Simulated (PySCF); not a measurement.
# One shape, several levels: [NO3]− (nitrate)

We compute a comparison of 6 runs (HF/STO-3G, HF/3-21G, B3LYP/6-31G*, B2PLYP/aug-cc-pVDZ, wB97M-V/aug-cc-pVDZ, SCS-MP2/aug-cc-pVDZ) of [NO3]− (nitrate). The job is set up through a Python script.

The results are computed with PySCF 2.14.0.

1 further run of the same task is left out (set aside as unsound or not needed). Runs told in other sessions of the task aren't counted.

**Experimental background.**

Infrared spectroscopy of nitrate enclosed in a cationic sodium tert-butoxide cage, [Na₁₃(OtBu)₁₂]⁺, gives the antisymmetric stretch at 1401 cm⁻¹ and the out-of-plane bend at 834 cm⁻¹ [2]. With ¹⁵N these bands move down to 1369 and 815 cm⁻¹, which confirms their origin [2]. The shifts of 32 and 19 cm⁻¹ test the calculated motion of nitrogen in each mode.

Infrared spectra of UV-photolysed ices, NH₃/O₂ and a water-poor H₂O/CO₂/NH₃/O₂ mixture, show two strong nitrate bands at 1385 and 1335 cm⁻¹ once heating to 160 K has driven off the ammonia; they almost vanish in water-dominated ices [1]. In the free, trigonal planar ion the antisymmetric stretch is doubly degenerate, so the pair probably reflects a degeneracy lifted by the surroundings. A calculation on the isolated ion gives one frequency here, not two.

Raman spectroscopy of the caged ion places the symmetric stretch at 1076 cm⁻¹, unchanged by ¹⁵N [2], as expected for a mode in which nitrogen stays at rest.

All these are observed fundamentals of an ion in contact with its neighbours. Anharmonicity puts the harmonic frequencies of the stretches higher, by roughly 1 to 3%.

Sources

[1] "Origin of the 6.85 micron band near young stellar objects: The ammonium ion (NH4+) revisited" (2002, arXiv:astro-ph/0212230)
[2] "Endohedral Mixed Aggregates: Sodium Alkoxide Cages with Organic or Inorganic Central Anions and Variable Hull" (2021, doi:10.1002/chem.202100912)

This is context; the session makes no direct comparison.

## (1) The system as given

[NO3]−: 4 atoms, total charge -1, spin state singlet. SMILES: `O=[N+]([O-])[O-]`. The shape is that of a GFN2-xTB optimisation.

Bond lengths: O1–N2 1.235 Å, N2–O3 1.235 Å, N2–O4 1.235 Å. Angles: O1–N2–O3 120.0°, O1–N2–O4 120.0°, O3–N2–O4 120.0°.

## (2) A single-point energy at HF/STO-3G (run 1)

run.py

```python
# nitrate
from pyscf import gto, scf

mol = gto.M(
    atom=[
    ('O', (0.295750, 0.520330, 1.080370)),
    ('N', (-0.005970, -0.003400, 0.003140)),
    ('O', (0.467940, -1.101740, -0.303400)),
    ('O', (-0.757710, 0.584820, -0.780120)),
],
    verbose=3,
    basis='sto-3g',
    charge=-1,
    max_memory=1860,
)

calc0 = scf.RHF(mol)
calc0.conv_tol = 1e-10
calc0.kernel()
if not calc0.converged:
    calc0 = calc0.newton().run(calc0.mo_coeff, calc0.mo_occ)

e_final = calc0.e_tot
print('Final energy', e_final)
```

Command:

```sh
$ OMP_NUM_THREADS=1 python run.py
```

Output:

```text
converged SCF energy = -274.938939618723
Final energy -274.93893961872254
```

Run time: 0.48 s. Hardware: 1 thread of Arm Neoverse V2, shared host; peak memory 0.099 GiB.

## (3) The energy at HF/3-21G (run 2)

run.py

```python
from pyscf import gto, scf

mol = gto.M(
    atom='''
O      0.558887     0.983281     2.041603
N     -0.011282    -0.006425     0.005934
O      0.884278    -2.081987    -0.573343
O     -1.431864     1.105150    -1.474213
''',
    unit='bohr',
    max_memory=1860,
    verbose=4,
    charge=-1,
    basis='3-21g',
)

mf = scf.RHF(mol)
mf.conv_tol = 1e-10
mf.kernel()
if not mf.converged:
    mf = mf.newton().run(mf.mo_coeff, mf.mo_occ)

etot = mf.e_tot
print('E = %.10f Eh' % etot)
```

Command:

```sh
$ OMP_NUM_THREADS=1 python run.py
```

Output:

```text
PySCF version 2.14.0

[... 58 lines left out ...]
converged SCF energy = -277.279566967929
E = -277.2795669679 Eh
```

Wall time 0.5 s (1 thread of Arm Neoverse V2, shared host); peak memory 0.1 GiB.

## (4) A single-point energy at B3LYP/6-31G(d) (spherical functions) (run 3)

input.py

```python
from pyscf import gto, dft

system = gto.Mole()
system.atom = '''
O        0.295750       0.520330       1.080370
N       -0.005970      -0.003400       0.003140
O        0.467940      -1.101740      -0.303400
O       -0.757710       0.584820      -0.780120
'''
system.spin = 0
system.basis = '6-31g*'
system.charge = -1
system.verbose = 3
system.max_memory = 1860
system.build()

mf = dft.RKS(system, xc='b3lyp')
mf.conv_tol = 1e-10
mf.grids.level = 5
mf.kernel()
if not mf.converged:
    mf = mf.newton().run(mf.mo_coeff, mf.mo_occ)

e_tot = mf.e_tot
print(f'total energy: {e_tot:.8f} hartree')
```

Command:

```sh
$ OMP_NUM_THREADS=1 python input.py
```

Output:

```text
converged SCF energy = -280.326166601707
total energy: -280.32616660 hartree
```

Run time: 5.7 s. Hardware: 1 thread of Arm Neoverse V2, shared host; peak memory 0.3 GiB.

Runs 4 to 5 aren't shown in full; the table further down has their settings and results.

## (5) A single-point energy at SCS-MP2/aug-cc-pVDZ (run 6)

mol.xyz

```xyz
4
NO3
O      0.295750     0.520330     1.080370
N     -0.005970    -0.003400     0.003140
O      0.467940    -1.101740    -0.303400
O     -0.757710     0.584820    -0.780120
```

input.py

```python
from pyscf import gto, mp

mol = gto.M(
    atom='mol.xyz',
    charge=-1,
    basis='aug-cc-pvdz',
    max_memory=1860,
    verbose=3,
)

hf = mol.RHF()
hf.conv_tol = 1e-10
hf.kernel()
if not hf.converged:
    hf = hf.newton().run(hf.mo_coeff, hf.mo_occ)

pt = mp.MP2(hf, frozen=4).run()
etot = hf.e_tot + 1.2 * pt.e_corr_os + pt.e_corr_ss / 3
print(f'total energy: {etot:.8f} hartree')
```

Command:

```sh
$ OMP_NUM_THREADS=1 python input.py
```

Output:

```text
converged SCF energy = -278.977422122486
E(RMP2) = -279.757150484773  E_corr = -0.779728362287192
E(SCS-RMP2) = -279.720839762957  E_corr = -0.743417640470625
total energy: -279.72083976 hartree
```

It took 1.7 s on 1 thread of Arm Neoverse V2, shared host; peak memory 0.22 GiB.

## (6) All runs side by side

| run | level | integration grid | frozen core orbitals | energy (Eh) | HOMO energy (eV) | LUMO energy (eV) | HOMO–LUMO gap (eV) | wall time |
| --- | --- | --- | --- | --- | --- | --- | --- | --- |
| 1 | HF/STO-3G | – | – | -274.938940 | 0.25 | 15.74 | 15.50 | 0.48 s |
| 2 | HF/3-21G | – | – | -277.279567 | -5.00 | 10.84 | 15.84 | 0.5 s |
| 3 | B3LYP/6-31G* (spherical functions) | 5 | – | -280.326167 | 0.24 | 6.43 | 6.19 | 5.7 s |
| 4 | B2PLYP/aug-cc-pVDZ | 5 | 4 | -280.196792 | -3.07 | 5.82 | 8.88 | 11 s |
| 5 | wB97M-V/aug-cc-pVDZ | 5 | – | -280.349028 | -3.78 | 6.00 | 9.78 | 44 s |
| 6 | SCS-MP2/aug-cc-pVDZ | – | 4 | -279.720840 | -6.06 | 6.85 | 12.91 | 1.7 s |

## (7) Results

```
                                                    quantity          value
                                         run 6: total energy  -279.72084 Eh
                  run 6: HOMO energy (Hartree–Fock orbitals)       -6.06 eV
                  run 6: LUMO energy (Hartree–Fock orbitals)        6.85 eV
run 6: HOMO–LUMO gap (to an unbound level, set by the basis)       12.91 eV
          run 6: correlation energy (4 core orbitals frozen)     -743.4 mEh
```

What this shows: Over runs 1, 2, 3, 4, 5 the HOMO–LUMO gap runs from 6.19 eV (B3LYP/6-31G*) to 15.84 eV (HF/3-21G). The two ends differ in method and basis. The empty levels of an anion lie above zero and hang on the basis. Totals of different functionals can't be ranked against each other. In run 1 the basis is minimal, so the values are rough. All runs together took 63 s, the longest 44 s.
